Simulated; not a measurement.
In the unnamed program at the PBE level (PAW), TiPbO$_{3}$ in the cubic perovskite structure (Pm-3m) relaxes to a = 3.967 Å. Pb has 12 nearest neighbours from 2.80 Å (cuboctahedral); Ti has 6 nearest neighbours from 1.98 Å (octahedral). Against the elements it lies at -2.25 eV/atom, with no fitted shifts.

It is gapped at this level: 1.66 eV (smallest direct gap 1.66 eV). The valence maximum lies at X and the conduction minimum at Γ. The hole mass is 0.24, 0.77, 0.77 mₑ (principal values).

An equation-of-state fit gives a bulk modulus of 173 GPa.

Measured, for comparison: a (Å) 3.930 [0 K or low temperature; 0 K; as given in D. I. Bilc, R. Orlando, R. Shaltaf et al., Physical Review B (2008), arXiv:0805.0753] against 3.967. The calculation is for a static lattice.

This is a known high-temperature phase of the composition, computed here at zero pressure and temperature. Symmetry was held in the PBE relaxation; whether a distortion lowers the energy is not shown. The run is not spin-polarised. The references are the lowest solids computed at this level, not always the standard phases (solids in place of the gases). Scalar-relativistic: spin–orbit coupling is off unless named, which matters more the heavier the elements.

Potentials: the later of the program's two PAW sets.
